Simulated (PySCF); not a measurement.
# [AlH3]− (SMILES [AlH3-]) at U-r2SCAN/SBKJC (core potential)

What is the vertical ionisation energy of [AlH3]− at U-r2SCAN/SBKJC (core potential)? The job is set up through a Python script.

Program for the calculation: PySCF 2.14.0.

8 further runs of the same task are left out: 8 set aside as unsound or not needed.

## Step 1: The structure to begin with

The species is [AlH3]− (4 atoms), meant as a doublet with charge -1. SMILES: `[AlH3-]`. The shape comes from GFN2-xTB, which is rough for such elements, and wasn't checked as a minimum.

Bond lengths: Al1–H2 1.684 Å, Al1–H3 1.685 Å, Al1–H4 1.685 Å. Angles: H2–Al1–H3 101.1°, H2–Al1–H4 101.1°, H3–Al1–H4 101.1°.

## Step 2: The energy at U-r2SCAN/SBKJC (core potential)

File calc.py:

```python
from pyscf import gto, dft

mol = gto.M(
    atom='Al -0.161060 0.455350 -0.307260; H 0.471920 0.754070 1.224440; H -1.350110 -0.683860 0.050500; H 1.039250 -0.525560 -0.967690',
    spin=1,
    ecp={'Al': 'sbkjc'},
    charge=-1,
    basis='sbkjc',
    verbose=4,
    max_memory=1860,
)

calc0 = dft.UKS(mol)
calc0.xc = 'r2scan'
calc0.grids.level = 5
calc0.conv_tol = 1e-10
calc0.kernel()
if not calc0.converged:
    calc0 = calc0.newton().run(calc0.mo_coeff, calc0.mo_occ)

e_final = calc0.e_tot
print(f'total energy: {e_final:.8f} hartree')
```

Started as:

```
OMP_NUM_THREADS=1 python calc.py
```

Standard output:

```text
PySCF version 2.14.0

[INPUT] num. atoms = 4
[INPUT] num. electrons = 7
[INPUT] charge = -1
[INPUT] spin (= nelec alpha-beta = 2S) = 1
[INPUT] symmetry False subgroup None
[INPUT] Mole.unit = angstrom
[INPUT] Symbol           X                Y                Z      unit          X                Y                Z       unit  Magmom
[INPUT]  1 Al    -0.161060000000   0.455350000000  -0.307260000000 AA   -0.304359289622   0.860486790821  -0.580637249034 Bohr   0.0
[INPUT]  2 H      0.471920000000   0.754070000000   1.224440000000 AA    0.891799552705   1.424985778751   2.313856255962 Bohr   0.0
[INPUT]  3 H     -1.350110000000  -0.683860000000   0.050500000000 AA   -2.551338138037  -1.292308107545   0.095431169291 Bohr   0.0
[INPUT]  4 H      1.039250000000  -0.525560000000  -0.967690000000 AA    1.963897874954  -0.993164462026  -1.828669073480 Bohr   0.0

nuclear repulsion = 3.43722614467101
number of shells = 10
number of NR pGTOs = 25
number of NR cGTOs = 14
basis = sbkjc
ecp = {'Al': 'sbkjc'}

******** <class 'pyscf.dft.uks.UKS'> ********
method = UKS
initial guess = minao
damping factor = 0
level_shift factor = 0
DIIS = <class 'pyscf.scf.diis.CDIIS'>
diis_start_cycle = 1
diis_space = 8
diis_damp = 0
SCF conv_tol = 1e-10
SCF conv_tol_grad = None
SCF max_cycles = 50
direct_scf = True
direct_scf_tol = 1e-13
number electrons alpha = 4  beta = 3
XC library pyscf.dft.libxc version 7.0.0
    S. Lehtola, C. Steigemann, M. J.T. Oliveira, and M. A.L. Marques.,  SoftwareX 7, 1–5 (2018)
XC functionals = r2scan
    J. W. Furness, A. D. Kaplan, J. Ning, J. P. Perdew, and J. Sun.,  J. Phys. Chem. Lett. 11, 8208-8215 (2020)
    J. W. Furness, A. D. Kaplan, J. Ning, J. P. Perdew, and J. Sun.,  J. Phys. Chem. Lett. 11, 9248-9248 (2020)
    J. W. Furness, A. D. Kaplan, J. Ning, J. P. Perdew, and J. Sun.,  J. Phys. Chem. Lett. 11, 8208-8215 (2020)
    J. W. Furness, A. D. Kaplan, J. Ning, J. P. Perdew, and J. Sun.,  J. Phys. Chem. Lett. 11, 9248-9248 (2020)
radial grids:
    Treutler-Ahlrichs [JCP 102, 346 (1995); DOI:10.1063/1.469408] (M4) radial grids

becke partition: Becke, JCP 88, 2547 (1988); DOI:10.1063/1.454033
pruning grids: <function nwchem_prune>
grids dens level: 5
symmetrized grids: False
atomic radii adjust function: <function treutler_atomic_radii_adjust>
small_rho_cutoff = 0
Set gradient conv threshold to 1e-05
tot grids = 113672
init E= -3.23991511190042
[... the frontier-level lines of each cycle are left out ...]


cycle= 1 E= -3.71836169316697  delta_E= -0.478  |g|= 0.131  |ddm|= 1.34
cycle= 2 E= -3.73453712422731  delta_E= -0.0162  |g|= 0.0702  |ddm|= 0.396
cycle= 3 E= -3.74052737928676  delta_E= -0.00599  |g|= 0.0098  |ddm|= 0.14
cycle= 4 E= -3.74067773693693  delta_E= -0.00015  |g|= 0.00118  |ddm|= 0.0269
cycle= 5 E= -3.74067996352389  delta_E= -2.23e-06  |g|= 0.000361  |ddm|= 0.00318
cycle= 6 E= -3.74068028254242  delta_E= -3.19e-07  |g|= 0.000105  |ddm|= 0.00115
cycle= 7 E= -3.74068031988971  delta_E= -3.73e-08  |g|= 1.44e-05  |ddm|= 0.000533
cycle= 8 E= -3.74068032047245  delta_E= -5.83e-10  |g|= 5.95e-06  |ddm|= 7.47e-05
cycle= 9 E= -3.74068032052036  delta_E= -4.79e-11  |g|= 6.99e-07  |ddm|= 1.45e-05
Extra cycle  E= -3.74068032052108  delta_E= -7.16e-13  |g|= 4.04e-07  |ddm|= 2.66e-06
converged SCF energy = -3.74068032052108  <S^2> = 0.75254953  2S+1 = 2.0025479
total energy: -3.74068032 hartree
```

It took 3.3 s on 1 thread of Arm Neoverse V1, shared host; peak memory 0.18 GiB.

## Step 3: Singlet neutral AlH3, same level

File run.py:

```python
from pyscf import gto, dft

system = gto.M(
    atom='''
Al    -0.304359     0.860487    -0.580637
H      0.891800     1.424986     2.313856
H     -2.551338    -1.292308     0.095431
H      1.963898    -0.993164    -1.828669
''',
    verbose=4,
    ecp={'Al': 'sbkjc'},
    charge=0,
    basis='sbkjc',
    unit='bohr',
    max_memory=1860,
)

mf = dft.RKS(system, xc='r2scan')
mf.grids.level = 5
mf.conv_tol = 1e-10
mf.kernel()
if not mf.converged:
    mf = mf.newton().run(mf.mo_coeff, mf.mo_occ)

e_tot = mf.e_tot
print(f'total energy: {e_tot:.8f} hartree')
```

Started as:

```
OMP_NUM_THREADS=1 python run.py
```

Standard output:

```text
PySCF version 2.14.0

[INPUT] num. atoms = 4
[INPUT] num. electrons = 6
[INPUT] charge = 0
[INPUT] spin (= nelec alpha-beta = 2S) = 0
[INPUT] symmetry False subgroup None
[INPUT] Mole.unit = bohr
[INPUT] Symbol           X                Y                Z      unit          X                Y                Z       unit  Magmom
[INPUT]  1 Al    -0.161059846738   0.455350110693  -0.307259868217 AA   -0.304359000000   0.860487000000  -0.580637000000 Bohr   0.0
[INPUT]  2 H      0.471920236698   0.754070117080   1.224439864551 AA    0.891800000000   1.424986000000   2.313856000000 Bohr   0.0
[INPUT]  3 H     -1.350109926954  -0.683859943090   0.050499910415 AA   -2.551338000000  -1.292308000000   0.095431000000 Bohr   0.0
[INPUT]  4 H      1.039250066171  -0.525559755506  -0.967689961116 AA    1.963898000000  -0.993164000000  -1.828669000000 Bohr   0.0

nuclear repulsion = 3.4372263076177
number of shells = 10
number of NR pGTOs = 25
number of NR cGTOs = 14
basis = sbkjc
ecp = {'Al': 'sbkjc'}

******** <class 'pyscf.dft.rks.RKS'> ********
method = RKS
initial guess = minao
damping factor = 0
level_shift factor = 0
DIIS = <class 'pyscf.scf.diis.CDIIS'>
diis_start_cycle = 1
diis_space = 8
diis_damp = 0
SCF conv_tol = 1e-10
SCF conv_tol_grad = None
SCF max_cycles = 50
direct_scf = True
direct_scf_tol = 1e-13
XC library pyscf.dft.libxc version 7.0.0
    S. Lehtola, C. Steigemann, M. J.T. Oliveira, and M. A.L. Marques.,  SoftwareX 7, 1–5 (2018)
XC functionals = r2scan
    J. W. Furness, A. D. Kaplan, J. Ning, J. P. Perdew, and J. Sun.,  J. Phys. Chem. Lett. 11, 8208-8215 (2020)
    J. W. Furness, A. D. Kaplan, J. Ning, J. P. Perdew, and J. Sun.,  J. Phys. Chem. Lett. 11, 9248-9248 (2020)
    J. W. Furness, A. D. Kaplan, J. Ning, J. P. Perdew, and J. Sun.,  J. Phys. Chem. Lett. 11, 8208-8215 (2020)
    J. W. Furness, A. D. Kaplan, J. Ning, J. P. Perdew, and J. Sun.,  J. Phys. Chem. Lett. 11, 9248-9248 (2020)
radial grids:
    Treutler-Ahlrichs [JCP 102, 346 (1995); DOI:10.1063/1.469408] (M4) radial grids

becke partition: Becke, JCP 88, 2547 (1988); DOI:10.1063/1.454033
pruning grids: <function nwchem_prune>
grids dens level: 5
symmetrized grids: False
atomic radii adjust function: <function treutler_atomic_radii_adjust>
small_rho_cutoff = 0
Set gradient conv threshold to 1e-05
Initial guess from minao.
tot grids = 113672
init E= -3.23991511921705
  HOMO = -0.262692049826762  LUMO = -0.0955604862094444  gap/eV = 4.54788
cycle= 1 E= -3.64305874112494  delta_E= -0.403  |g|= 0.227  |ddm|= 1.88
  HOMO = -0.237845471745579  LUMO = -0.15619576963086  gap/eV = 2.22180
cycle= 2 E= -3.64584155072481  delta_E= -0.00278  |g|= 0.228  |ddm|= 0.818
  HOMO = -0.256473654966206  LUMO = -0.142135529455631  gap/eV = 3.11130
cycle= 3 E= -3.68074692285881  delta_E= -0.0349  |g|= 0.00757  |ddm|= 0.408
  HOMO = -0.256272523399377  LUMO = -0.144686875323416  gap/eV = 3.03640
cycle= 4 E= -3.6808100087662  delta_E= -6.31e-05  |g|= 0.00103  |ddm|= 0.017
  HOMO = -0.25687181179229  LUMO = -0.145614438456603  gap/eV = 3.02747
cycle= 5 E= -3.68081056734899  delta_E= -5.59e-07  |g|= 0.000113  |ddm|= 0.00164
  HOMO = -0.256820543653438  LUMO = -0.145612408140251  gap/eV = 3.02613
cycle= 6 E= -3.68081057529636  delta_E= -7.95e-09  |g|= 5.12e-05  |ddm|= 0.000342
  HOMO = -0.256827741989681  LUMO = -0.145610802881587  gap/eV = 3.02637
cycle= 7 E= -3.68081057708731  delta_E= -1.79e-09  |g|= 4.7e-06  |ddm|= 0.000108
  HOMO = -0.256827419165362  LUMO = -0.145609966122885  gap/eV = 3.02638
cycle= 8 E= -3.68081057710059  delta_E= -1.33e-11  |g|= 2.54e-07  |ddm|= 9.45e-06
  HOMO = -0.256827284025011  LUMO = -0.145609947021509  gap/eV = 3.02638
Extra cycle  E= -3.68081057710061  delta_E= -1.95e-14  |g|= 1.75e-07  |ddm|= 6.57e-07
converged SCF energy = -3.68081057710061
total energy: -3.68081058 hartree
```

Wall time 1.9 s (1 thread of Arm Neoverse V1, shared host); peak memory 0.16 GiB.

## Step 4: Results

Level: U-r2SCAN/SBKJC (core potential).

| quantity | value |
| --- | --- |
| doublet [AlH3]−: total energy | -3.74068 Eh |
| doublet [AlH3]−: HOMO energy (highest over α and β) | 1.12 eV |
| doublet [AlH3]−: LUMO energy (lowest over α and β) | 3.20 eV |
| doublet [AlH3]−: ⟨S²⟩ | 0.753 |
| singlet neutral AlH3: total energy | -3.68081 Eh |
| singlet neutral AlH3: dipole moment | 3.10 D |
| singlet neutral AlH3: HOMO energy | -6.99 eV |
| singlet neutral AlH3: LUMO energy | -3.96 eV |
| singlet neutral AlH3: HOMO–LUMO gap | 3.03 eV |
| vertical detachment energy (to the singlet neutral) | 1.629 eV |

Removing an electron at fixed nuclei costs 1.63 eV (38 kcal/mol). Mulliken charges (doublet [AlH3]−) run from -0.39 on Al1 to -0.20 on H2; they depend strongly on the basis. The HOMO (doublet [AlH3]−) lies at positive energy, 1.12 eV, as semi-local functionals often give for anions; only total energies tell whether the electron is bound. Mulliken charges (singlet neutral AlH3) run from -0.13 on H2 to +0.38 on Al1.
